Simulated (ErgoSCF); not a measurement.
# CH2Cl2 (dichloromethane): HF/aug-cc-pVDZ

Aim: the energy change on altering one bond length of CH2Cl2 (dichloromethane) at HF/aug-cc-pVDZ, from 2 runs. 

The results are computed with ErgoSCF 3.8.

6 further runs of the same task are left out: 3 that didn't finish, 3 set aside as unsound or not needed. Runs told in other sessions of the task aren't counted.

**The experiment to reproduce.**

NIST CCCBDB quotes, for the gas: dipole moment 1.6 D.

The results are compared with them further down.

## Step 1: Starting point

CH2Cl2: 5 atoms, total charge 0, spin state singlet. As SMILES, `ClCCl`. Geometry: relaxed at PBE0-D4/def2-TZVP.

Bond lengths: Cl1–C2 1.762 Å, C2–Cl3 1.762 Å, C2–H4 1.086 Å, C2–H5 1.086 Å. Angles: Cl1–C2–Cl3 112.9°, Cl1–C2–H4 108.1°, Cl1–C2–H5 108.1°, Cl3–C2–H4 108.1°, Cl3–C2–H5 108.1°, H4–C2–H5 111.4°.

## Step 2: A single-point energy at HF/aug-cc-pVDZ

The input, job.ego:

```
set_nthreads(1)
basis = "aug-cc-pVDZ"
scf.output_mulliken_pop = 1
tmpdir = "."
scf.max_number_of_iterations = 120
scf.use_diagonalization = 1
molecule_inline
Cl     3.08167088    -0.63999355     0.50145772
C     -0.19103241    -0.15622366     0.11884488
Cl    -0.89614592     2.42725872    -1.86092670
H     -0.99212511    -1.84569551    -0.72582491
H     -1.00232963     0.21467289     1.96646790
EOF
run "HF"
```

The basis set aug-cc-pVDZ is read from a file made from the Basis Set Exchange's data (not shown).

The run is started by

```console
$ ergo job.ego
```

The program printed:

```text
[...]
INSC SCF_general constructor, number of basis functions: 95
[...]
INSC Energy   1 =       -359.08421814325
[...]
INDE E_LUMO =          0.03535842089
[...]
INSC Energy  18 =       -958.03944630685  ( diff      0.000000000000000 )
[...]
RESC CONVERGED after  18 iterations.
RESC FINAL ENERGY:       -958.03944630685
[...]
INSC SCF: dipole_moment_x [atomic units] =      -0.50690292
INSC SCF: dipole_moment_y [atomic units] =      -0.41453859
INSC SCF: dipole_moment_z [atomic units] =       0.31531950
[...]
```

It took 3.6 min on 1 thread of Arm Neoverse N1, shared host.

## Step 3: The distorted shape, same level

The input, job.ego:

```
set_nthreads(1)
molecule_inline Angstrom
Cl 1.817315 -1.022232 0.789186
C  0.085475 -0.766232 0.586716
Cl -0.474220 1.284450 -0.984760
H  -0.338445 -1.660262 0.139736
H  -0.343845 -0.569962 1.564436
EOF
scf.use_diagonalization = 1
scf.output_mulliken_pop = 1
basis = "aug-cc-pVDZ"
charge = 0
tmpdir = "."
scf.max_number_of_iterations = 120
run "HF"
```

The basis set aug-cc-pVDZ is read from a file made from the Basis Set Exchange's data (not shown).

The run is started by

```console
$ ergo < job.ego
```

The program printed:

```text
[...]
INSC SCF_general constructor, number of basis functions: 95
[...]
INSC Energy   1 =       -354.23237388499
[...]
INDE E_LUMO =         -0.03982225920
[...]
INSC Energy  21 =       -957.93613712108  ( diff     -0.000000000000682 )
[...]
RESC CONVERGED after  21 iterations.
RESC FINAL ENERGY:       -957.93613712108
[...]
INSC SCF: dipole_moment_x [atomic units] =       0.16458840
INSC SCF: dipole_moment_y [atomic units] =      -1.63627950
INSC SCF: dipole_moment_z [atomic units] =       1.25284065
[...]
```

Wall time 3.9 min (1 thread of Arm Neoverse N1, shared host).

## Step 4: Outcome

At HF/aug-cc-pVDZ:

| quantity | value |
| --- | --- |
| first shape: total energy | -958.03945 Eh |
| first shape: dipole moment | 1.85 D |
| distorted shape: total energy | -957.93614 Eh |
| distorted shape: dipole moment | 5.25 D |
| energy change with the C2–Cl3 bond stretched from 1.762 to 2.643 Å | 2.811 eV |

One bond (distorted shape) is far stretched, which a spin-restricted single reference describes badly; a broken-symmetry solution may lie lower. With the C2–Cl3 bond stretched from 1.762 to 2.643 Å the energy rises by 2.81 eV (65 kcal/mol). The first shape isn't relaxed at this level, so the change isn't measured from a minimum. A restricted reference can't describe the breaking bond well at this length. The measured dipole moment is 1.60 D (NIST CCCBDB); the computed value is 0.25 D (15 %) too high. Mulliken charges (distorted shape) run from -0.38 on Cl3 to +0.13 on C2; in a basis this large or diffuse they mean little.
